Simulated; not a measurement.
# NH2O (doublet): PBE, BLYP, r2SCAN, B97M-V, PBE0, B3LYP, wB97M-V, B2PLYP over vertical spin and charge gaps, def2-QZVPP

How well do these functionals follow the top wave-function level for NH2O (doublet) over vertical spin and charge gaps?

Program: an electronic-structure code, Gaussian basis. Level of theory: def2-QZVPP, all electrons in the functionals, frozen cores in the correlation of double hybrids and RPA. These are calculated values, not measurements.

To be run: PBE, BLYP, r2SCAN, B97M-V, PBE0, B3LYP, wB97M-V, B2PLYP, at charge 0, doublet; charge 0, quartet; charge 1, singlet; charge 1, triplet.

2 further runs of the same task are left out: 2 set aside as unsound or not needed.

## Step 1: The system

The geometry is a PBE0/def2-TZVP stationary point (not a proven minimum).

4 atoms, charge 0, spin multiplicity 2.

Atoms are counted from 1 here; the program's logs count them from 0.

Bond lengths: N1–O2 1.354 Å, N1–H3 1.026 Å, O2–H4 0.964 Å. Angles: O2–N1–H3 101.2°, N1–O2–H4 104.4°.

No dispersion term is added; B97M-V, wB97M-V hold VV10 nonlocal correlation. B3LYP takes the VWN-RPA correlation.

The geometry shown and the zero of energy belong to the point charge 0, doublet. The yardstick, UCCSD(T), and other wave-function levels (R restricted, U unrestricted, valence and pair active spaces) come from earlier runs.

## Step 2: PBE, charge 0, doublet

in.yaml

```yaml
crystal:
  periodic: [false, false, false]
  atoms:
    - {symbol: N, position_ang: [0.000000, -0.176115, 0.698274]}
    - {symbol: O, position_ang: [0.000000, 0.150778, -0.615224]}
    - {symbol: H, position_ang: [0.000000, 0.752120, 1.135262]}
    - {symbol: H, position_ang: [0.000000, -0.698120, -1.073059]}
basis:
  gaussian: {orbitals: "def2-QZVPP.json"}
magnetization: {spin_polarized: true, initial_magnetization: 1}
hamiltonian: {xc: {name: PBE}}
output: {orbitals: {seedname: orbitals}}
```

Command:

```console
> dft run in.yaml --threads 1 --pin off --events-out ev --progress --plain --max-ram 2393MiB
```

The program printed, cut to the lines that bear on the results:

```text
Functional definition: PBE
  name "PBE"
  cite "Perdew, Burke & Ernzerhof, Phys. Rev. Lett. 77, 3865 (1996) doi:10.1103/PhysRevLett.77.3865"
  parent pbe
[...]
481 factors; their error is unknown
[...]
mean field -3564.83029631 eV, -131.0050970605 hartree, gradient 3.1e-5 eV, S^2 0.752735; 0 other end points of the search recorded, 0 dependent functions left out
reference -3564.83032418 eV, -131.0050980848 hartree; 9, 8 occupied and 165, 166 virtual orbitals, 481 factors
Total energy: -3564.83032418 eV, -131.0050980848 hartree
```

It took 2.7 s on 1 thread of Intel Xeon Platinum 8259CL at 2.50GHz, shared host.

From the report: ⟨S²⟩ of the determinant 0.753 (pure doublet: 0.75).

## Step 3: PBE, charge 0, quartet

in.yaml: that of step 2 with these lines changed.

```diff
@@ -9,3 +9,3 @@
   gaussian: {orbitals: "def2-QZVPP.json"}
-magnetization: {spin_polarized: true, initial_magnetization: 1}
+magnetization: {spin_polarized: true, initial_magnetization: 3}
 hamiltonian: {xc: {name: PBE}}
```

Same command.

The program printed, cut to the lines that bear on the results:

```text
Functional definition: PBE
  name "PBE"
  cite "Perdew, Burke & Ernzerhof, Phys. Rev. Lett. 77, 3865 (1996) doi:10.1103/PhysRevLett.77.3865"
  parent pbe
[...]
481 factors; their error is unknown
[...]
mean field -3558.04299525 eV, -130.7556683471 hartree, gradient 1.2e-5 eV, S^2 3.754080; 4 other end points of the search recorded, 0 dependent functions left out
reference -3558.04303140 eV, -130.7556696758 hartree; 10, 7 occupied and 164, 167 virtual orbitals, 481 factors
Total energy: -3558.04303140 eV, -130.7556696758 hartree
```

It took 8.5 s on 1 thread of Intel Xeon Platinum 8259CL at 2.50GHz, shared host.

From the report: ⟨S²⟩ of the determinant 3.754 (pure quartet: 3.75).

From charge 0, doublet: +156.5 kcal/mol.

## Step 4: PBE, charge 1, singlet

in.yaml: that of step 3 with these lines changed.

```diff
@@ -9,3 +9,4 @@
   gaussian: {orbitals: "def2-QZVPP.json"}
-magnetization: {spin_polarized: true, initial_magnetization: 3}
+total_charge: 1
+magnetization: {spin_polarized: true, initial_magnetization: 0}
 hamiltonian: {xc: {name: PBE}}
```

The command is unchanged.

The program printed, cut to the lines that bear on the results:

```text
Functional definition: PBE
  name "PBE"
  cite "Perdew, Burke & Ernzerhof, Phys. Rev. Lett. 77, 3865 (1996) doi:10.1103/PhysRevLett.77.3865"
  parent pbe
[...]
481 factors; their error is unknown
[...]
mean field -3554.94329486 eV, -130.6417564589 hartree, gradient 6.1e-6 eV, S^2 0.000000; 1 other end points of the search recorded, 0 dependent functions left out
reference -3554.94331679 eV, -130.6417572647 hartree; 8, 8 occupied and 166, 166 virtual orbitals, 481 factors
Total energy: -3554.94331679 eV, -130.6417572647 hartree
```

It took 4.6 s on 1 thread of Intel Xeon Platinum 8259CL at 2.50GHz, shared host.

From the report: ⟨S²⟩ of the determinant 0.000 (pure singlet: 0.00).

From charge 0, doublet: +228.0 kcal/mol.

## Step 5: PBE, charge 1, triplet

in.yaml: that of step 4 with these lines changed.

```diff
@@ -10,3 +10,3 @@
 total_charge: 1
-magnetization: {spin_polarized: true, initial_magnetization: 0}
+magnetization: {spin_polarized: true, initial_magnetization: 2}
 hamiltonian: {xc: {name: PBE}}
```

Launched as before.

The program printed, cut to the lines that bear on the results:

```text
Functional definition: PBE
  name "PBE"
  cite "Perdew, Burke & Ernzerhof, Phys. Rev. Lett. 77, 3865 (1996) doi:10.1103/PhysRevLett.77.3865"
  parent pbe
[...]
481 factors; their error is unknown
[...]
mean field -3553.58243118 eV, -130.5917456412 hartree, gradient 3.9e-5 eV, S^2 2.003909; 0 other end points of the search recorded, 0 dependent functions left out
reference -3553.58245407 eV, -130.5917464825 hartree; 9, 7 occupied and 165, 167 virtual orbitals, 481 factors
Total energy: -3553.58245407 eV, -130.5917464825 hartree
```

Wall time 2.7 s (1 thread of Intel Xeon Platinum 8259CL at 2.50GHz, shared host).

From the report: ⟨S²⟩ of the determinant 2.004 (pure triplet: 2.00).

From charge 0, doublet: +259.4 kcal/mol.

## Step 6: BLYP, charge 0, doublet

in.yaml: that of step 5 with these lines changed.

```diff
@@ -9,5 +9,3 @@
   gaussian: {orbitals: "def2-QZVPP.json"}
-total_charge: 1
-magnetization: {spin_polarized: true, initial_magnetization: 2}
-hamiltonian: {xc: {name: PBE}}
-output: {orbitals: {seedname: orbitals}}
+magnetization: {spin_polarized: true, initial_magnetization: 1}
+hamiltonian: {xc: {name: BLYP}}
```

Launched as before.

The program printed, cut to the lines that bear on the results:

```text
Functional definition: BLYP
  name "BLYP"
  cite "Becke, Phys. Rev. A 38, 3098 (1988) doi:10.1103/PhysRevA.38.3098"
  cite "Lee, Yang & Parr, Phys. Rev. B 37, 785 (1988) doi:10.1103/PhysRevB.37.785"
[...]
481 factors; their error is unknown
[...]
mean field -3568.08764545 eV, -131.1248024335 hartree, gradient 3.1e-5 eV, S^2 0.752846; 0 other end points of the search recorded, 0 dependent functions left out
reference -3568.08788304 eV, -131.1248111650 hartree; 9, 8 occupied and 165, 166 virtual orbitals, 481 factors
Total energy: -3568.08788304 eV, -131.1248111650 hartree
```

Run time: 3.2 s. Hardware: 1 thread of Intel Xeon Platinum 8259CL at 2.50GHz, shared host.

From the report: ⟨S²⟩ of the determinant 0.753 (pure doublet: 0.75).

## Step 7: BLYP, charge 0, quartet

in.yaml: that of step 6 with these lines changed.

```diff
@@ -9,3 +9,3 @@
   gaussian: {orbitals: "def2-QZVPP.json"}
-magnetization: {spin_polarized: true, initial_magnetization: 1}
+magnetization: {spin_polarized: true, initial_magnetization: 3}
 hamiltonian: {xc: {name: BLYP}}
```

Same command.

The program printed, cut to the lines that bear on the results:

```text
Functional definition: BLYP
  name "BLYP"
  cite "Becke, Phys. Rev. A 38, 3098 (1988) doi:10.1103/PhysRevA.38.3098"
  cite "Lee, Yang & Parr, Phys. Rev. B 37, 785 (1988) doi:10.1103/PhysRevB.37.785"
[...]
481 factors; their error is unknown
[...]
mean field -3561.29170275 eV, -130.8750561458 hartree, gradient 2.0e-5 eV, S^2 3.754541; 4 other end points of the search recorded, 0 dependent functions left out
reference -3561.29197199 eV, -130.8750660401 hartree; 10, 7 occupied and 164, 167 virtual orbitals, 481 factors
Total energy: -3561.29197199 eV, -130.8750660401 hartree
```

It took 9 s on 1 thread of Intel Xeon Platinum 8259CL at 2.50GHz, shared host.

From the report: ⟨S²⟩ of the determinant 3.755 (pure quartet: 3.75).

From charge 0, doublet: +156.7 kcal/mol.

## Step 8: BLYP, charge 1, singlet

in.yaml: that of step 7 with these lines changed.

```diff
@@ -9,3 +9,4 @@
   gaussian: {orbitals: "def2-QZVPP.json"}
-magnetization: {spin_polarized: true, initial_magnetization: 3}
+total_charge: 1
+magnetization: {spin_polarized: true, initial_magnetization: 0}
 hamiltonian: {xc: {name: BLYP}}
```

Same command.

The program printed, cut to the lines that bear on the results:

```text
Functional definition: BLYP
  name "BLYP"
  cite "Becke, Phys. Rev. A 38, 3098 (1988) doi:10.1103/PhysRevA.38.3098"
  cite "Lee, Yang & Parr, Phys. Rev. B 37, 785 (1988) doi:10.1103/PhysRevB.37.785"
[...]
481 factors; their error is unknown
[...]
mean field -3558.28530716 eV, -130.7645731459 hartree, gradient 7.9e-6 eV, S^2 0.000000; 1 other end points of the search recorded, 0 dependent functions left out
reference -3558.28550384 eV, -130.7645803735 hartree; 8, 8 occupied and 166, 166 virtual orbitals, 481 factors
Total energy: -3558.28550384 eV, -130.7645803735 hartree
```

Run time: 4.5 s. Hardware: 1 thread of Intel Xeon Platinum 8259CL at 2.50GHz, shared host.

From the report: ⟨S²⟩ of the determinant 0.000 (pure singlet: 0.00).

From charge 0, doublet: +226.0 kcal/mol.

## Step 9: BLYP, charge 1, triplet

in.yaml: that of step 8 with these lines changed.

```diff
@@ -10,3 +10,3 @@
 total_charge: 1
-magnetization: {spin_polarized: true, initial_magnetization: 0}
+magnetization: {spin_polarized: true, initial_magnetization: 2}
 hamiltonian: {xc: {name: BLYP}}
```

Launched as before.

The program printed, cut to the lines that bear on the results:

```text
Functional definition: BLYP
  name "BLYP"
  cite "Becke, Phys. Rev. A 38, 3098 (1988) doi:10.1103/PhysRevA.38.3098"
  cite "Lee, Yang & Parr, Phys. Rev. B 37, 785 (1988) doi:10.1103/PhysRevB.37.785"
[...]
481 factors; their error is unknown
[...]
mean field -3556.87261444 eV, -130.7126576458 hartree, gradient 2.5e-5 eV, S^2 2.004023; 0 other end points of the search recorded, 0 dependent functions left out
reference -3556.87281378 eV, -130.7126649715 hartree; 9, 7 occupied and 165, 167 virtual orbitals, 481 factors
Total energy: -3556.87281378 eV, -130.7126649715 hartree
```

Run time: 2.9 s. Hardware: 1 thread of Intel Xeon Platinum 8259CL at 2.50GHz, shared host.

From the report: ⟨S²⟩ of the determinant 2.004 (pure triplet: 2.00).

From charge 0, doublet: +258.6 kcal/mol.

## Step 10: r2SCAN, charge 0, doublet

in.yaml: that of step 9 with these lines changed.

```diff
@@ -9,4 +9,3 @@
   gaussian: {orbitals: "def2-QZVPP.json"}
-total_charge: 1
-magnetization: {spin_polarized: true, initial_magnetization: 2}
-hamiltonian: {xc: {name: BLYP}}
+magnetization: {spin_polarized: true, initial_magnetization: 1}
+hamiltonian: {xc: {name: r2SCAN}}
```

The command is unchanged.

The program printed, cut to the lines that bear on the results:

```text
Functional definition: r2SCAN
  name "r2SCAN"
  cite "Furness, Kaplan, Ning, Perdew & Sun, J. Phys. Chem. Lett. 11, 8208 (2020) doi:10.1021/acs.jpclett.0c02405"
  cite "Furness, Kaplan, Ning, Perdew & Sun, J. Phys. Chem. Lett. 11, 9248 (2020) doi:10.1021/acs.jpclett.0c03077"
  parent r2scan
[...]
481 factors; their error is unknown
[...]
mean field -3566.78539541 eV, -131.0769456274 hartree, gradient 4.5e-5 eV, S^2 0.755774; 0 other end points of the search recorded, 0 dependent functions left out
reference -3566.78540381 eV, -131.0769459360 hartree; 9, 8 occupied and 165, 166 virtual orbitals, 481 factors
Total energy: -3566.78540381 eV, -131.0769459360 hartree
```

Run time: 4.2 s. Hardware: 1 thread of Intel Xeon Platinum 8259CL at 2.50GHz, shared host; peak memory 0.26 GiB.

From the report: ⟨S²⟩ of the determinant 0.756 (pure doublet: 0.75).

## Step 11: r2SCAN, charge 0, quartet

in.yaml: that of step 10 with these lines changed.

```diff
@@ -9,3 +9,3 @@
   gaussian: {orbitals: "def2-QZVPP.json"}
-magnetization: {spin_polarized: true, initial_magnetization: 1}
+magnetization: {spin_polarized: true, initial_magnetization: 3}
 hamiltonian: {xc: {name: r2SCAN}}
```

Same command.

The program printed, cut to the lines that bear on the results:

```text
Functional definition: r2SCAN
  name "r2SCAN"
  cite "Furness, Kaplan, Ning, Perdew & Sun, J. Phys. Chem. Lett. 11, 8208 (2020) doi:10.1021/acs.jpclett.0c02405"
  cite "Furness, Kaplan, Ning, Perdew & Sun, J. Phys. Chem. Lett. 11, 9248 (2020) doi:10.1021/acs.jpclett.0c03077"
  parent r2scan
[...]
481 factors; their error is unknown
[...]
mean field -3559.84862480 eV, -130.8220240092 hartree, gradient 3.9e-6 eV, S^2 3.759388; 3 other end points of the search recorded, 0 dependent functions left out
reference -3559.84863809 eV, -130.8220244976 hartree; 10, 7 occupied and 164, 167 virtual orbitals, 481 factors
Total energy: -3559.84863809 eV, -130.8220244976 hartree
```

Wall time 9.5 s (1 thread of Intel Xeon Platinum 8259CL at 2.50GHz, shared host); peak memory 0.26 GiB.

From the report: ⟨S²⟩ of the determinant 3.759 (pure quartet: 3.75).

From charge 0, doublet: +160.0 kcal/mol.

## Step 12: r2SCAN, charge 1, singlet

in.yaml: that of step 11 with these lines changed.

```diff
@@ -9,3 +9,4 @@
   gaussian: {orbitals: "def2-QZVPP.json"}
-magnetization: {spin_polarized: true, initial_magnetization: 3}
+total_charge: 1
+magnetization: {spin_polarized: true, initial_magnetization: 0}
 hamiltonian: {xc: {name: r2SCAN}}
```

The command is unchanged.

The program printed, cut to the lines that bear on the results:

```text
Functional definition: r2SCAN
  name "r2SCAN"
  cite "Furness, Kaplan, Ning, Perdew & Sun, J. Phys. Chem. Lett. 11, 8208 (2020) doi:10.1021/acs.jpclett.0c02405"
  cite "Furness, Kaplan, Ning, Perdew & Sun, J. Phys. Chem. Lett. 11, 9248 (2020) doi:10.1021/acs.jpclett.0c03077"
  parent r2scan
[...]
481 factors; their error is unknown
[...]
mean field -3556.63396987 eV, -130.7038876198 hartree, gradient 1.5e-5 eV, S^2 0.098455; 5 other end points of the search recorded, 0 dependent functions left out
reference -3556.63397658 eV, -130.7038878664 hartree; 8, 8 occupied and 166, 166 virtual orbitals, 481 factors
Total energy: -3556.63397658 eV, -130.7038878664 hartree
```

Wall time 15 s (1 thread of Intel Xeon Platinum 8259CL at 2.50GHz, shared host); peak memory 0.32 GiB.

From the report: ⟨S²⟩ of the determinant 0.098 (pure singlet: 0.00).

From charge 0, doublet: +234.1 kcal/mol.

## Step 13: r2SCAN, charge 1, triplet

in.yaml: that of step 12 with these lines changed.

```diff
@@ -10,3 +10,3 @@
 total_charge: 1
-magnetization: {spin_polarized: true, initial_magnetization: 0}
+magnetization: {spin_polarized: true, initial_magnetization: 2}
 hamiltonian: {xc: {name: r2SCAN}}
```

Same command.

The program printed, cut to the lines that bear on the results:

```text
Functional definition: r2SCAN
  name "r2SCAN"
  cite "Furness, Kaplan, Ning, Perdew & Sun, J. Phys. Chem. Lett. 11, 8208 (2020) doi:10.1021/acs.jpclett.0c02405"
  cite "Furness, Kaplan, Ning, Perdew & Sun, J. Phys. Chem. Lett. 11, 9248 (2020) doi:10.1021/acs.jpclett.0c03077"
  parent r2scan
[...]
481 factors; their error is unknown
[...]
mean field -3555.54514068 eV, -130.6638738850 hartree, gradient 4.8e-5 eV, S^2 2.008242; 0 other end points of the search recorded, 0 dependent functions left out
reference -3555.54514776 eV, -130.6638741449 hartree; 9, 7 occupied and 165, 167 virtual orbitals, 481 factors
Total energy: -3555.54514776 eV, -130.6638741449 hartree
```

Run time: 4.2 s. Hardware: 1 thread of Intel Xeon Platinum 8259CL at 2.50GHz, shared host; peak memory 0.26 GiB.

From the report: ⟨S²⟩ of the determinant 2.008 (pure triplet: 2.00).

From charge 0, doublet: +259.2 kcal/mol.

(Continued in part 2 of 3.)
